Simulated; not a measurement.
Zinc-blende BeTe, relaxed (plane waves) with several semilocal functionals. Each gives its own volume and its own bulk modulus:

```csv
level,V0 (Å³/atom),bulk modulus (GPa),ln V0,ln B0
PBEsol-D3(BJ),21.205,64.85,3.0542,4.1721
PBE-D3(BJ),21.728,61.91,3.0786,4.1257
PBE-D4,21.853,61.68,3.0843,4.1220
PBEsol,22.006,60.34,3.0913,4.1000
r²SCAN-D4,22.356,60.82,3.1071,4.1079
rVV10,22.956,56.58,3.1336,4.0357
```

Fit a straight line to ln B0 against ln V0. What does it predict for r²SCAN+rVV10, whose volume is 22.386 Å³/atom?

With x = ln V0 and y = ln B0: means 3.09152 and 4.11057; Σ(Δx Δy) = -0.005764, Σ(Δx²) = 0.003625, so the slope is -1.59. At x = 3.1084 the line gives y = 4.11057 + (-1.59) × (3.1084 − 3.09152) = 4.0837, or 59.36 GPa. The run with r²SCAN+rVV10 gives 61.01 GPa, +2.8 % from the line. The rows used scatter about it by up to 2.2 %, while the largest value lies 15 % above the smallest.

Measured: 67 GPa (measured, room temperature, no zero-point or thermal correction; as tabulated in Elmahjoubi et al. (2023), arXiv:2303.01780).

The program's density-functional and Hartree–Fock values are scalar-relativistic unless marked +SOC, with PAW data made under PBE.

The program is a first-principles code.
